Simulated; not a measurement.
System: ZnGa2Se4 (I-4, No. 82; cell taken from a computed entry). Method: r²SCAN+SOC (PAW).

Numerical settings: plane-wave cutoff 560 eV, 10×10×10 k mesh, Fermi–Dirac smearing 0.01 eV, PAW data made under PBE.

Cell (relaxed with PBEsol):

```xyz
7
Lattice="-2.7534 2.7534 5.4287 2.7534 -2.7534 5.4287 2.7534 2.7534 -5.4287" Properties=species:S:1:pos:R:3 pbc="T T T"
Zn     0.0000     0.0000     5.4287
Ga     2.7534     0.0000     2.7143
Ga     0.0000     0.0000     0.0000
Se    -1.3005     1.4794     3.9694
Se     1.4794     1.3005     6.8880
Se     4.0540     1.2740    -1.4593
Se     1.2740     1.4529     1.4593
```

### Question
What does this level give for the band gap?

### Answer

- band gap: 1.94 eV (direct)

Measured, for comparison: band gap 2.2 eV (temperature not stated, the source names no phase, no zero-point or thermal correction; as tabulated in Kim et al. (2020), doi:10.1038/s41597-020-00723-8). Computed (rounded) less measured: band gap -0.26 eV.

Note: cell and atoms aren't relaxed at this level (largest force component 0.15 eV/Å, pressure 0.8 GPa).

Static lattice: no zero-point or thermal effects.

The program is a code for electronic structure.
